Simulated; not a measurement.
# NH (singlet): the correlation ladder at distance N1–H2 = 1.946 Å, aug-cc-pVTZ

How much of the correlation energy of NH (singlet) does each wave-function method recover here?

Method: aug-cc-pVTZ, core rule «outside noble gas», up to 1 orbitals frozen; program: unnamed code, Gaussian basis.

To be run: UHF; CCSD(T) on RHF; CCSD(T) on UHF; BCCD(T) on RHF; CCSDT(Q) on RHF; CCSDT(Q) on UHF; CCSDTQ on RHF; CASSCF and MRCISD+Q, 2 electrons in 2 orbitals; CASSCF and NEVPT2, 2 electrons in 2 orbitals; CASSCF and MRCISD+Q, 6 electrons in 5 orbitals; CASSCF and NEVPT2, 6 electrons in 5 orbitals.

1 further run of the same task is left out (it didn't finish).

**1. What is computed**

The geometry derives from a PBE0/def2-TZVP stationary point (not a proven minimum). One bond is set to the value named and the two fragments are kept rigid.

2 atoms, charge 0, spin multiplicity 1.

Atoms are counted from 1 here; the program's logs count them from 0.

No contacts short enough for the rule that draws bonds.

In the tables R marks a restricted determinant and U an unrestricted one; 'pair' is the active space of 2 electrons in 2 orbitals; 'valence' is the active space of 6 electrons in 5 orbitals; energies count from the table's Hartree-Fock row.

**2. UHF**

The input, in.yaml:

```yaml
crystal:
  periodic: [false, false, false]
  atoms:
    - {symbol: N, position_ang: [0.000000, 0.000000, 0.000000]}
    - {symbol: H, position_ang: [0.000000, 0.000000, 1.946000]}
basis:
  gaussian: {orbitals: aug-cc-pVTZ}
magnetization: {spin_polarized: true, initial_magnetization: 0}
hamiltonian: {xc: hf}
output: {orbitals: {seedname: orbitals}}
```

Started as:

```sh
$ dft run in.yaml --threads 1 --pin off --events-out ev --progress --plain --max-ram 3956MiB --backend cpu
```

Standard output:

```text
Functional definition: HF
  name "HF"
  cite "Fock, Z. Phys. 61, 126 (1930) doi:10.1007/BF01340294"
  parent pbe
  exchange = exact_x
  correlation = 0
328 factors; their error is unknown
mean field evaluation 1: about -1488.2757 eV, gradient 5.9e0 eV
mean field evaluation 2: about -1488.5850 eV, gradient 2.0e0 eV
mean field evaluation 4: about -1488.6441 eV, gradient 4.1e-1 eV
mean field evaluation 8: about -1488.6490 eV, gradient 2.4e-3 eV
mean field evaluation 16: about -1490.3018 eV, gradient 2.4e0 eV
mean field evaluation 32: about -1490.8025 eV, gradient 1.5e0 eV
mean field evaluation 64: about -1491.8644 eV, gradient 6.2e-1 eV
mean field evaluation 96: about -1491.5085 eV, gradient 4.4e0 eV
mean field evaluation 128: about -1490.8015 eV, gradient 5.4e-1 eV
mean field -1492.48572250 eV, -54.8478386589 hartree, gradient 9.2e-6 eV, S^2 1.845669; 8 other end points of the search recorded, 0 dependent functions left out
reference -1492.48572250 eV, -54.8478386589 hartree; 4, 4 occupied and 65, 65 virtual orbitals, 328 factors
Total energy: -1492.48572250 eV, -54.8478386589 hartree
```

Wall time 0.76 s (1 thread of AMD EPYC 7R13, shared host).

From the report: ⟨S²⟩ of the determinant 1.846 (pure singlet: 0.00). The determinant is far from a pure spin state, so its energy mixes those of several spin states (harmless only where they are near-degenerate, as at dissociation).

The unrestricted solution breaks the spin symmetry, so the restricted determinant is unstable here.

**3. CCSD(T) on RHF**

The input, in.yaml:

```yaml
crystal:
  periodic: [false, false, false]
  atoms:
    - {symbol: N, position_ang: [0.000000, 0.000000, 0.000000]}
    - {symbol: H, position_ang: [0.000000, 0.000000, 1.946000]}
basis:
  gaussian: {orbitals: aug-cc-pVTZ}
magnetization: {spin_polarized: false}
correlation: {method: ccsd_t, electrons: outside_noble_gas}
```

The command is unchanged.

Standard output, shortened:

```text
Functional definition: HF
  name "HF"
  cite "Fock, Z. Phys. 61, 126 (1930) doi:10.1007/BF01340294"
  parent pbe
[...]
398 factors; integrals over basis functions are off by at most 1.3e-3 eV
[...]
mean field -1488.64907734 eV, -54.7068445495 hartree, gradient 1.5e-6 eV, S^2 0.000000; 2 other end points of the search recorded, 0 dependent functions left out; unrestricted orbitals would lower it
[...]
unrestricted determinant -1492.48578027 eV, -54.8478407817 hartree, S^2 1.8457
1 core orbitals not correlated: weight in the atoms' cores, before any rotation towards them, 1.000 or more for the frozen orbitals, at most 0.000 for the correlated occupied ones
reference -1488.64907734 eV, -54.7068445495 hartree; 3, 3 occupied and 65, 65 virtual orbitals, 398 factors
second order -5.09461274 eV of doubles, -0.00000000 eV of singles
cycle   1  -5.60257727 eV  change   -5.1e-1 eV  update   9.9e-2
[...]
cycle  14  -6.31856484 eV  change    3.8e-6 eV  update   1.8e-6
perturbative correction -0.43004430 eV, -0.0158038364 hartree
Total energy: -1495.39768648 eV, -54.9548513610 hartree
```

Run time: 2 s. Hardware: 1 thread of AMD EPYC 7R13, shared host.

From the report: correlation -6.7486 eV; T1 0.028; largest double amplitude 0.26.

**4. CCSD(T) on UHF**

in.yaml, as its differences from that of step 3:

```diff
@@ -7,3 +7,3 @@
   gaussian: {orbitals: aug-cc-pVTZ}
-magnetization: {spin_polarized: false}
+magnetization: {spin_polarized: true, initial_magnetization: 0}
 correlation: {method: ccsd_t, electrons: outside_noble_gas}
```

Launched as before.

Standard output, shortened:

```text
Functional definition: HF
  name "HF"
  cite "Fock, Z. Phys. 61, 126 (1930) doi:10.1007/BF01340294"
  parent pbe
[...]
398 factors; integrals over basis functions are off by at most 1.3e-3 eV
[...]
mean field -1492.48578027 eV, -54.8478407818 hartree, gradient 5.0e-6 eV, S^2 1.845671; 24 other end points of the search recorded, 0 dependent functions left out
determinant -1492.48578027 eV, -54.8478407818 hartree, with singles and doubles -1496.46484793 eV, -54.9940688211 hartree
determinant -1491.60689630 eV, -54.8155423914 hartree, with singles and doubles -1495.35348753 eV, -54.9532270799 hartree
determinant -1490.23914788 eV, -54.7652785642 hartree, with singles and doubles -1494.25571176 eV, -54.9128845644 hartree
determinant -1489.74315678 eV, -54.7470512274 hartree, with singles and doubles -1493.76430673 eV, -54.8948257625 hartree
[...]
determinant -1490.82040225 eV, -54.7866392682 hartree, with singles and doubles -1496.48791576 eV, -54.9949165484 hartree
determinant -1490.35017875 eV, -54.7693588735 hartree, with singles and doubles -1494.81575133 eV, -54.9334656388 hartree
determinant -1488.64907734 eV, -54.7068445495 hartree, with singles and doubles -1494.90258482 eV, -54.9366567107 hartree
1 core orbitals not correlated: weight in the atoms' cores, before any rotation towards them, 1.000 or more for the frozen orbitals, at most 0.000 for the correlated occupied ones
reference -1492.48578027 eV, -54.8478407818 hartree; 3, 3 occupied and 65, 65 virtual orbitals, 398 factors
second order -2.74059756 eV of doubles, -0.00000000 eV of singles
cycle   1  -3.95735018 eV  change   -4.0e-3 eV  update   1.0e-2
[...]
cycle  20  -4.08123319 eV  change   -4.2e-6 eV  update   1.1e-6
perturbative correction -0.55340732 eV, -0.0203373440 hartree
WARN: the results are in doubt because among natural orbitals full CI differs from the method by +1.999 eV
Total energy: -1497.12042078 eV, -55.0181606790 hartree
In doubt: among natural orbitals full CI differs from the method by +1.999 eV
```

Wall time 15 s (1 thread of AMD EPYC 7R13, shared host); peak memory 0.26 GiB.

From the report: ⟨S²⟩ of the determinant 1.846 (pure singlet: 0.00); correlation -4.6346 eV; T1 0.088; largest double amplitude 0.19. The determinant is far from a pure spin state, so its energy mixes those of several spin states (harmless only where they are near-degenerate, as at dissociation). Mind the lines of doubt at the end of the log.

**5. BCCD(T) on RHF**

The input, in.yaml:

```yaml
crystal:
  periodic: [false, false, false]
  atoms:
    - {symbol: N, position_ang: [0.000000, 0.000000, 0.000000]}
    - {symbol: H, position_ang: [0.000000, 0.000000, 1.946000]}
basis:
  gaussian: {orbitals: aug-cc-pVTZ}
magnetization: {spin_polarized: false}
correlation: {method: bccd_t, electrons: outside_noble_gas}
```

The command is unchanged.

Standard output, shortened:

```text
Functional definition: HF
  name "HF"
  cite "Fock, Z. Phys. 61, 126 (1930) doi:10.1007/BF01340294"
  parent pbe
[...]
398 factors; integrals over basis functions are off by at most 1.3e-3 eV
[...]
mean field -1488.64907734 eV, -54.7068445495 hartree, gradient 1.5e-6 eV, S^2 0.000000; 2 other end points of the search recorded, 0 dependent functions left out; unrestricted orbitals would lower it
[...]
unrestricted determinant -1492.48578027 eV, -54.8478407817 hartree, S^2 1.8457
1 core orbitals not correlated: weight in the atoms' cores, before any rotation towards them, 1.000 or more for the frozen orbitals, at most 0.000 for the correlated occupied ones
reference -1488.64907734 eV, -54.7068445495 hartree; 3, 3 occupied and 65, 65 virtual orbitals, 398 factors
second order -5.09461274 eV of doubles, -0.00000000 eV of singles
cycle   1  -5.63441307 eV  change   -5.4e-1 eV  update   9.9e-2
[...]
cycle  14  -6.30165940 eV  change   -5.9e-6 eV  update   2.9e-6
perturbative correction -0.44328239 eV, -0.0162903275 hartree
Total energy: -1495.39401913 eV, -54.9547165885 hartree
```

Run time: 2 s. Hardware: 1 thread of AMD EPYC 7R13, shared host.

From the report: correlation -6.7449 eV; largest double amplitude 0.25.

**6. CCSDT(Q) on RHF**

in.yaml, as its differences from that of step 5:

```diff
@@ -8,2 +8,2 @@
 magnetization: {spin_polarized: false}
-correlation: {method: bccd_t, electrons: outside_noble_gas}
+correlation: {method: ccsdt_q, electrons: outside_noble_gas}
```

Same command.

Standard output, shortened:

```text
Functional definition: HF
  name "HF"
  cite "Fock, Z. Phys. 61, 126 (1930) doi:10.1007/BF01340294"
  parent pbe
[...]
780 factors; integrals over basis functions are off by at most 2.1e-7 eV
[...]
mean field -1488.64907723 eV, -54.7068445456 hartree, gradient 9.1e-6 eV, S^2 0.000000; 2 other end points of the search recorded, 0 dependent functions left out; unrestricted orbitals would lower it
[...]
unrestricted determinant -1492.48578072 eV, -54.8478407983 hartree, S^2 1.8457
1 core orbitals not correlated: weight in the atoms' cores, before any rotation towards them, 1.000 or more for the frozen orbitals, at most 0.000 for the correlated occupied ones
reference -1488.64907723 eV, -54.7068445456 hartree; 3, 3 occupied and 65, 65 virtual orbitals, 780 factors
second order -5.09463608 eV of doubles, -0.00000000 eV of singles
cycle   1  -5.60258451 eV  change   -5.1e-1 eV  update   1.1e-1
[...]
cycle  22  -6.99393034 eV  change   -7.1e-8 eV  update   5.2e-7
perturbative correction -0.07537708 eV, -0.0027700567 hartree
WARN: these amplitudes may be one of several solutions (largest doubles amplitude 0.80, level shift 0.00 eV)
Total energy: -1495.71838466 eV, -54.9666368018 hartree
```

Wall time 22 s (1 thread of AMD EPYC 7R13, shared host); peak memory 0.39 GiB.

From the report: correlation -7.0693 eV; T1 0.027; largest double amplitude 0.80. The report flags that the cluster equations may have other roots.

**7. CCSDT(Q) on UHF**

in.yaml, as its differences from that of step 6:

```diff
@@ -7,3 +7,3 @@
   gaussian: {orbitals: aug-cc-pVTZ}
-magnetization: {spin_polarized: false}
+magnetization: {spin_polarized: true, initial_magnetization: 0}
 correlation: {method: ccsdt_q, electrons: outside_noble_gas}
```

Started as:

```sh
$ dft run in.yaml --threads 5 --pin off --events-out ev --progress --plain --max-ram 130560MiB --backend cuda --devices 0, --max-vram 75GiB
```

Standard output, shortened:

```text
Functional definition: HF
  name "HF"
  cite "Fock, Z. Phys. 61, 126 (1930) doi:10.1007/BF01340294"
  parent pbe
[...]
780 factors; integrals over basis functions are off by at most 2.1e-7 eV
[...]
mean field -1492.48578072 eV, -54.8478407983 hartree, gradient 1.1e-6 eV, S^2 1.845671; 24 other end points of the search recorded, 0 dependent functions left out
determinant -1492.48578072 eV, -54.8478407983 hartree, with singles and doubles -1496.46485666 eV, -54.9940691419 hartree
determinant -1491.60689708 eV, -54.8155424201 hartree, with singles and doubles -1495.35348536 eV, -54.9532270001 hartree
determinant -1490.23914824 eV, -54.7652785776 hartree, with singles and doubles -1494.25570134 eV, -54.9128841812 hartree
determinant -1489.74315733 eV, -54.7470512476 hartree, with singles and doubles -1493.76431631 eV, -54.8948261145 hartree
[...]
determinant -1490.82040242 eV, -54.7866392747 hartree, with singles and doubles -1496.48791948 eV, -54.9949166848 hartree
determinant -1490.35017901 eV, -54.7693588831 hartree, with singles and doubles -1494.81568503 eV, -54.9334632025 hartree
determinant -1488.64907723 eV, -54.7068445456 hartree, with singles and doubles -1494.90259678 eV, -54.9366571501 hartree
1 core orbitals not correlated: weight in the atoms' cores, before any rotation towards them, 1.000 or more for the frozen orbitals, at most 0.000 for the correlated occupied ones
reference -1492.48578072 eV, -54.8478407983 hartree; 3, 3 occupied and 65, 65 virtual orbitals, 780 factors
second order -2.74060813 eV of doubles, -0.00000000 eV of singles
cycle   1  -3.17740503 eV  change   -4.4e-1 eV  update   6.2e-2
[...]
cycle  10  -5.29646449 eV  change    1.6e-7 eV  update   6.2e-8
perturbative correction -0.22978270 eV, -0.0084443584 hartree
WARN: the results are in doubt because among natural orbitals full CI differs from the method by +2.497 eV
Total energy: -1498.01202791 eV, -55.0509266366 hartree
In doubt: among natural orbitals full CI differs from the method by +2.497 eV
```

Wall time 6 s (1 × H100 with 5 threads of AMD EPYC 7R13, shared host); peak host memory 0.85 GiB.

From the report: ⟨S²⟩ of the determinant 1.846 (pure singlet: 0.00); correlation -5.5262 eV; T1 0.154; largest double amplitude 0.59. The determinant is far from a pure spin state, so its energy mixes those of several spin states (harmless only where they are near-degenerate, as at dissociation). Mind the lines of doubt at the end of the log.

(Continued in part 2 of 2.)
